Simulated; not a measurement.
# PNH2 (triplet): correlated methods under varied settings

Aim: run PNH2 (triplet) at one geometry under a spread of methods and options, and see what each costs and gives.

The runs use an electronic-structure code, Gaussian basis; the settings change from run to run.

25 further runs of the same task are left out: 1 for a mislabelled method, 8 that didn't finish, 16 set aside as unsound or not needed.

## Step 1: The geometry

The geometry is a PBE0/def2-TZVP stationary point (not a proven minimum).

4 atoms, charge 0, spin multiplicity 3.

Atoms are counted from 1 here; the program's logs count them from 0.

Bond lengths: N1–P2 1.682 Å, N1–H3 1.006 Å, N1–H4 1.006 Å. Angles: P2–N1–H3 122.7°, P2–N1–H4 122.7°, H3–N1–H4 114.7°.

## Step 2: NEVPT4(SD)(4,6)/6-31G

File in.yaml:

```yaml
crystal:
  periodic: [false, false, false]
  atoms:
    - {symbol: N, position_ang: [0.000000, 0.000000, 1.085170]}
    - {symbol: P, position_ang: [0.000000, 0.000000, -0.596692]}
    - {symbol: H, position_ang: [0.000000, 0.847233, 1.628141]}
    - {symbol: H, position_ang: [0.000000, -0.847233, 1.628141]}
basis:
  gaussian: {orbitals: 6-31G, fitting: {mean_field: def2-universal-jkfit}}
magnetization: {spin_polarized: false, initial_magnetization: 2}
correlation: {method: fic_nevpt4_sd, electrons: outside_noble_gas, active_space: {window: {electrons: 4, orbitals: 6}}}
accuracy: high
```

Launch:

```sh
$ dft run in.yaml --threads 1 --pin off --events-out ev --progress --plain --max-ram 2393MiB
```

What it wrote:

```text
Functional definition: HF
  name "HF"
  cite "Fock, Z. Phys. 61, 126 (1930) doi:10.1007/BF01340294"
  parent pbe
  exchange = exact_x
  correlation = 0
241 factors; integrals over basis functions are off by at most 2.3e-2 eV
mean field evaluation 1: about -10781.6963 eV, gradient 2.0e1 eV
mean field evaluation 2: about -10782.4425 eV, gradient 9.6e0 eV
mean field evaluation 4: about -10782.7082 eV, gradient 3.8e-1 eV
mean field evaluation 8: about -10782.7111 eV, gradient 1.4e-8 eV
mean field -10782.71107001 eV, -396.2573230388 hartree, gradient 1.4e-8 eV, S^2 2.000000; 0 other end points of the search recorded, 0 dependent functions left out
reference -10782.71107001 eV, -396.2573230388 hartree; 13, 11 occupied and 13, 15 virtual orbitals, 241 factors
state -10783.28548620 eV, -396.2784324443 hartree
state -10783.28548620 eV, -396.2784324443 hartree; corrected -10786.96937216 eV, -396.4138127563 hartree
state -10783.20425295 eV, -396.2754471777 hartree
state -10783.20425295 eV, -396.2754471777 hartree; corrected -10786.93976658 eV, -396.4127247713 hartree
state -10783.28548620 eV, -396.2784324443 hartree; corrected -10786.96937216 eV, -396.4138127563 hartree
2 active orbitals were swapped for others, from the solution at -10783.20423508 eV, -396.2754465210 hartree to that at -10783.28548334 eV, -396.2784323392 hartree; typed "places" are swapped only where nearly empty or full, and so, without "given_window_search", are "orbital_numbers", "shells" and a window whose orbitals a file names under [Active]
Total energy: -10786.96937216 eV, -396.4138127563 hartree
```

Run time: 1.4 s. Hardware: 1 thread of Intel Xeon 6975P-C, shared host.

From the report: 112 determinants; active occupations 1.98, 1.00, 1.00, 0.02, 0.00, 0.00.

## Step 3: CCSD(T) on ROHF/cc-pVDZ

File in.yaml:

```yaml
crystal:
  periodic: [false, false, false]
  atoms:
    - {symbol: N, position_ang: [0.000000, 0.000000, 1.085170]}
    - {symbol: P, position_ang: [0.000000, 0.000000, -0.596692]}
    - {symbol: H, position_ang: [0.000000, 0.847233, 1.628141]}
    - {symbol: H, position_ang: [0.000000, -0.847233, 1.628141]}
basis:
  gaussian: {orbitals: cc-pVDZ}
magnetization: {spin_polarized: false, initial_magnetization: 2}
correlation: {method: ccsd_t, electrons: outside_noble_gas}
scf: {lower_state_search: off}
output: {forces: true}
```

Same command.

What it wrote:

```text
Functional definition: HF
  name "HF"
  cite "Fock, Z. Phys. 61, 126 (1930) doi:10.1007/BF01340294"
  parent pbe
  exchange = exact_x
  correlation = 0
these checks for a lower state are left out or cut short: starts, cluster_reference, orbital_swaps, neighbouring_geometries, increment
414 factors; integrals over basis functions are off by at most 1.4e-3 eV
mean field evaluation 1: about -10783.2097 eV, gradient 2.2e1 eV
mean field evaluation 2: about -10783.2119 eV, gradient 2.2e1 eV
mean field evaluation 4: about -10784.3911 eV, gradient 3.0e0 eV
mean field evaluation 8: about -10784.4228 eV, gradient 5.5e-4 eV
mean field -10784.42276993 eV, -396.3202268507 hartree, gradient 1.4e-6 eV, S^2 2.000000; 0 other end points of the search recorded, 0 dependent functions left out
6 core orbitals not correlated: weight in the atoms' cores, before any rotation towards them, 1.000 or more for the frozen orbitals, at most 0.000 for the correlated occupied ones
reference -10784.42276993 eV, -396.3202268507 hartree; 7, 5 occupied and 29, 31 virtual orbitals, 414 factors
second order -6.93362712 eV of doubles, -0.08907985 eV of singles
cycle   1  -7.45530035 eV  change   -4.3e-1 eV  update   6.6e-2
cycle   2  -7.67704094 eV  change   -2.2e-1 eV  update   2.1e-2
cycle   3  -7.71425198 eV  change   -3.7e-2 eV  update   1.1e-2
cycle   4  -7.71292811 eV  change    1.3e-3 eV  update   5.1e-3
cycle   5  -7.71373117 eV  change   -8.0e-4 eV  update   2.2e-3
cycle   6  -7.71317477 eV  change    5.6e-4 eV  update   5.9e-4
cycle   7  -7.71314004 eV  change    3.5e-5 eV  update   1.2e-4
cycle   8  -7.71315299 eV  change   -1.3e-5 eV  update   3.8e-5
cycle   9  -7.71314714 eV  change    5.8e-6 eV  update   1.2e-5
cycle  10  -7.71314860 eV  change   -1.5e-6 eV  update   4.0e-6
cycle  11  -7.71314929 eV  change   -6.8e-7 eV  update   1.4e-6
perturbative correction -0.19371282 eV, -0.0071188148 hartree
the calculation of the forces begins
Total energy: -10792.32963204 eV, -396.6107986737 hartree
Atom 0 at     0.000000     0.000000     1.085170 Å, force    -0.000000     0.000000     0.666027 eV/Å
Atom 1 at     0.000000     0.000000    -0.596692 Å, force     0.000000     0.000000    -1.246171 eV/Å
Atom 2 at     0.000000     0.847233     1.628141 Å, force    -0.000000     0.392711     0.290072 eV/Å
Atom 3 at     0.000000    -0.847233     1.628141 Å, force     0.000000    -0.392711     0.290072 eV/Å
Dipole moment:    -0.000000     0.000000     0.411427 e Å
Checks for a lower state left out: starts, cluster_reference, orbital_swaps, neighbouring_geometries, increment
```

Run time: 1.4 s. Hardware: 1 thread of Intel Xeon 6975P-C, shared host.

From the report: correlation -7.9069 eV; T1 0.020; largest double amplitude 0.04.

## Step 4: BCCD/cc-pVDZ

File in.yaml:

```yaml
crystal:
  periodic: [false, false, false]
  atoms:
    - {symbol: N, position_ang: [0.000000, 0.000000, 1.085170]}
    - {symbol: P, position_ang: [0.000000, 0.000000, -0.596692]}
    - {symbol: H, position_ang: [0.000000, 0.847233, 1.628141]}
    - {symbol: H, position_ang: [0.000000, -0.847233, 1.628141]}
basis:
  gaussian: {orbitals: cc-pVDZ, point_charges: [{charge: -1.00, position_ang: [3.781, -0.303, 0.791]}]}
magnetization: {spin_polarized: true, initial_magnetization: 2}
hamiltonian: {xc: {name: B3LYP}}
correlation: {method: bccd, electrons: outside_noble_gas}
accuracy: high
output: {forces: true}
```

Launched as before.

What it wrote:

```text
Functional definition: B3LYP
  name "B3LYP"
  cite "Stephens, Devlin, Chabalowski & Frisch, J. Phys. Chem. 98, 11623 (1994) doi:10.1021/j100096a001"
  cite "Becke, Phys. Rev. A 38, 3098 (1988) doi:10.1103/PhysRevA.38.3098"
  cite "Lee, Yang & Parr, Phys. Rev. B 37, 785 (1988) doi:10.1103/PhysRevB.37.785"
  cite "Vosko, Wilk & Nusair, Can. J. Phys. 58, 1200 (1980) doi:10.1139/p80-159"
  parameter a0 = 0.2
  parameter ax = 0.72
  parameter ac = 0.81
  exchange = (1 - a0 - ax)*slater_x + ax*b88_x + a0*exact_x
  correlation = (1 - ac)*vwn_rpa_c + ac*lyp_c
895 factors; integrals over basis functions are off by at most 3.3e-9 eV
mean field evaluation 1: about -10805.5190 eV, gradient 3.4e1 eV
mean field evaluation 2: about -10805.6038 eV, gradient 3.4e1 eV
mean field evaluation 4: about -10809.9426 eV, gradient 5.4e0 eV
mean field evaluation 8: about -10810.1328 eV, gradient 5.1e-2 eV
mean field evaluation 16: about -10810.1328 eV, gradient 9.8e-6 eV
mean field -10810.13279532 eV, -397.2650528569 hartree, gradient 4.7e-8 eV, S^2 2.004973; 0 other end points of the search recorded, 0 dependent functions left out
6 core orbitals not correlated: weight in the atoms' cores, before any rotation towards them, 1.000 or more for the frozen orbitals, at most 0.000 for the correlated occupied ones
reference -10784.19404769 eV, -396.3118214632 hartree; 7, 5 occupied and 29, 31 virtual orbitals, 895 factors
second order -7.15396649 eV of doubles, -0.21092955 eV of singles
cycle   1  -7.58819211 eV  change   -2.3e-1 eV  update   6.3e-2
cycle   2  -7.77444578 eV  change   -1.9e-1 eV  update   2.0e-2
cycle   3  -7.82883180 eV  change   -5.4e-2 eV  update   7.9e-3
cycle   4  -7.83193811 eV  change   -3.1e-3 eV  update   3.3e-3
cycle   5  -7.83214622 eV  change   -2.1e-4 eV  update   1.6e-3
cycle   6  -7.83207294 eV  change    7.3e-5 eV  update   6.8e-4
cycle   7  -7.83196558 eV  change    1.1e-4 eV  update   2.2e-4
cycle   8  -7.83197817 eV  change   -1.3e-5 eV  update   8.1e-5
cycle   9  -7.83197024 eV  change    7.9e-6 eV  update   2.9e-5
cycle  10  -7.83196494 eV  change    5.3e-6 eV  update   1.3e-5
cycle  11  -7.83196905 eV  change   -4.1e-6 eV  update   4.5e-6
cycle  12  -7.83196815 eV  change    9.0e-7 eV  update   1.8e-6
cycle  13  -7.83196833 eV  change   -1.9e-7 eV  update   6.1e-7
cycle  14  -7.83196804 eV  change    2.9e-7 eV  update   2.8e-7
cycle  15  -7.83196791 eV  change    1.3e-7 eV  update   1.6e-7
cycle  16  -7.83196792 eV  change   -5.1e-9 eV  update   8.6e-8
cycle  17  -7.83196790 eV  change    2.1e-8 eV  update   3.8e-8
cycle  18  -7.83196789 eV  change    1.1e-8 eV  update   2.0e-8
cycle  19  -7.83196798 eV  change   -9.8e-8 eV  update   9.8e-8
cycle  20  -7.83196803 eV  change   -4.7e-8 eV  update   3.2e-8
cycle  21  -7.83196804 eV  change   -9.2e-9 eV  update   8.8e-9
cycle  22  -7.83196804 eV  change   -2.9e-9 eV  update   3.1e-9
cycle  23  -7.83196804 eV  change  -9.4e-10 eV  update  9.7e-10
the calculation of the forces begins
Total energy: -10792.02601573 eV, -396.5996409801 hartree
Atom 0 at     0.000000     0.000000     1.085170 Å, force    -0.607036     0.017128     0.503704 eV/Å
Atom 1 at     0.000000     0.000000    -0.596692 Å, force     0.032344     0.007437    -0.937603 eV/Å
Atom 2 at     0.000000     0.847233     1.628141 Å, force     0.259339     0.269282     0.186011 eV/Å
Atom 3 at     0.000000    -0.847233     1.628141 Å, force     0.307383    -0.282443     0.181511 eV/Å
Dipole moment:     0.140897    -0.013353     0.435468 e Å
```

It took 7.5 s on 1 thread of Intel Xeon 6975P-C, shared host; peak memory 0.27 GiB.

From the report: ⟨S²⟩ of the determinant 2.005 (pure triplet: 2.00); correlation -7.8320 eV; largest double amplitude 0.04.

## Step 5: CCSDT/cc-pVDZ

File in.yaml:

```yaml
crystal:
  periodic: [false, false, false]
  atoms:
    - {symbol: N, position_ang: [0.000000, 0.000000, 1.085170]}
    - {symbol: P, position_ang: [0.000000, 0.000000, -0.596692]}
    - {symbol: H, position_ang: [0.000000, 0.847233, 1.628141]}
    - {symbol: H, position_ang: [0.000000, -0.847233, 1.628141]}
basis:
  gaussian: {orbitals: cc-pVDZ}
magnetization: {spin_polarized: true, initial_magnetization: 2}
hamiltonian: {xc: {name: PBE}}
correlation: {method: ccsdt, electrons: outside_noble_gas, diis_vectors: 4}
output: {forces: true}
```

Launched as before.

What it wrote:

```text
Functional definition: PBE
  name "PBE"
  cite "Perdew, Burke & Ernzerhof, Phys. Rev. Lett. 77, 3865 (1996) doi:10.1103/PhysRevLett.77.3865"
  parent pbe
  parameter kappa = 0.804
  parameter beta = 0.06672455060314922
  exchange = pbe_x(kappa = kappa, mu = beta*pi^2/3)
  correlation = pbe_c(beta = beta)
790 factors; integrals over basis functions are off by at most 2.4e-7 eV
mean field evaluation 1: about -10797.2694 eV, gradient 4.0e1 eV
mean field evaluation 2: about -10797.2679 eV, gradient 4.0e1 eV
mean field evaluation 4: about -10802.9125 eV, gradient 9.2e0 eV
mean field evaluation 8: about -10803.5003 eV, gradient 8.3e-2 eV
mean field evaluation 16: about -10803.5004 eV, gradient 1.2e-6 eV
mean field evaluation 32: about -10782.5055 eV, gradient 1.9e1 eV
mean field -10803.50038078 eV, -397.0213161181 hartree, gradient 1.1e-6 eV, S^2 2.003744; 1 other end points of the search recorded, 0 dependent functions left out
6 core orbitals not correlated: weight in the atoms' cores, before any rotation towards them, 1.000 or more for the frozen orbitals, at most 0.000 for the correlated occupied ones
reference -10784.12163885 eV, -396.3091604875 hartree; 7, 5 occupied and 29, 31 virtual orbitals, 790 factors
second order -7.20725659 eV of doubles, -0.26805401 eV of singles
cycle   1  -7.64980476 eV  change   -1.8e-1 eV  update   7.4e-2
cycle   2  -7.96492298 eV  change   -3.2e-1 eV  update   3.6e-2
cycle   3  -8.13918512 eV  change   -1.7e-1 eV  update   1.3e-2
cycle   4  -8.13739213 eV  change    1.8e-3 eV  update   4.1e-3
cycle   5  -8.13381714 eV  change    3.6e-3 eV  update   1.9e-3
cycle   6  -8.13464512 eV  change   -8.3e-4 eV  update   6.6e-4
cycle   7  -8.13457910 eV  change    6.6e-5 eV  update   3.2e-4
cycle   8  -8.13462333 eV  change   -4.4e-5 eV  update   1.5e-4
cycle   9  -8.13481183 eV  change   -1.9e-4 eV  update   6.9e-5
cycle  10  -8.13481729 eV  change   -5.5e-6 eV  update   3.3e-5
cycle  11  -8.13485146 eV  change   -3.4e-5 eV  update   1.6e-5
cycle  12  -8.13485992 eV  change   -8.5e-6 eV  update   7.9e-6
cycle  13  -8.13486249 eV  change   -2.6e-6 eV  update   3.8e-6
cycle  14  -8.13486546 eV  change   -3.0e-6 eV  update   1.8e-6
cycle  15  -8.13486523 eV  change    2.4e-7 eV  update   9.6e-7
the calculation of the forces begins
Total energy: -10792.25650408 eV, -396.6081112706 hartree
Atom 0 at     0.000000     0.000000     1.085170 Å, force     0.000000    -0.000000     0.676882 eV/Å
Atom 1 at     0.000000     0.000000    -0.596692 Å, force     0.000000     0.000000    -1.265495 eV/Å
Atom 2 at     0.000000     0.847233     1.628141 Å, force    -0.000000     0.395982     0.294306 eV/Å
Atom 3 at     0.000000    -0.847233     1.628141 Å, force    -0.000000    -0.395982     0.294306 eV/Å
Dipole moment:     0.000000    -0.000000     0.410497 e Å
```

It took 50 s on 1 thread of Intel Xeon 6975P-C, shared host; peak memory 1.3 GiB.

From the report: ⟨S²⟩ of the determinant 2.004 (pure triplet: 2.00); correlation -8.1349 eV; T1 0.017; largest double amplitude 0.04. The orbitals are Kohn-Sham ones, so correlation energy and T1 don't compare with those on Hartree-Fock orbitals.

## Step 6: All runs side by side

Where basis and cores are those of an earlier UCCSDT(Q)/cc-pVDZ run (-10792.3639 eV), and the state is the same kind, the miss against it is given.

| level | correlated | functions | energy (eV) | from UCCSDT(Q) (meV) | time |
| --- | --- | --- | --- | --- | --- |
| NEVPT4(SD)(4,6)/6-31G | outside noble gas | 26 | -10786.9694 |  | 1.4 s |
| CCSD(T) on ROHF/cc-pVDZ | outside noble gas | 42 | -10792.3296 | 34.3 | 1.4 s |
| BCCD/cc-pVDZ (beside a point charge, on B3LYP orbitals) | outside noble gas | 42 | -10792.0260 |  | 7.5 s |
| CCSDT/cc-pVDZ (on PBE orbitals) | outside noble gas | 42 | -10792.2565 | 107.4 | 50 s |

## Step 7: Outcome

| quantity | value |
| --- | --- |
| runs | 4 |
| quickest | NEVPT4(SD)(4,6)/6-31G, 1.4 s |
| slowest | CCSDT/cc-pVDZ (on PBE orbitals), 50 s |

What this shows: Total energies in different bases, with other cores or another treatment of relativity can't be set against each other. CCSDT/cc-pVDZ (on PBE orbitals) took 36 times as long as NEVPT4(SD)(4,6)/6-31G; the jobs differ in more than the method. Among the correlated runs with a miss given, it spans +34 to +107 meV. Cores frozen from Kohn-Sham orbitals shift the total energy.
